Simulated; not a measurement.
Question: MoS2 in space group P6_3/mmc (No. 194; Mo on 2c, S on 4f) is relaxed with DFT-r²SCAN+D4 with PAW potentials. What lattice parameters of the conventional cell result?

Answer: a = 3.174 Å, c = 12.487 Å.

Question: Give the free coordinates with the occupied sites.

Answer: In one choice of origin and axes:

```csv
atom,site,symmetry,x,y,z
Mo,2c,-6m2,0.3333,0.6667,0.2500
S,4f,3m.,0.6667,0.3333,0.1256
```

Question: Is it a metal or does it have a gap at this level?

Answer: A gap of 1.06 eV, indirect.

Measured, for comparison: gap (eV) 1.23 [bulk 2H; room temperature; as given in Carlos M. O. Bastos, Rafael Besse, Juarez L. F. Da Silva et al., Physical Review Materials (2019), arXiv:1903.08112] against 1.06; a (Å) 3.160 [room temperature; 300 K; as given in arXiv:1605.07067] against 3.174; c (Å) 12.294 [room temperature; 300 K; as given in arXiv:1605.07067] against 12.487. The calculation is for a static lattice.

The cell was relaxed with r²SCAN+D4 under the symmetry of its start; phonons on a q-mesh show no instability. The run is not spin-polarised. Spin–orbit coupling is left out.

Potentials: the later of the program's two PAW sets.
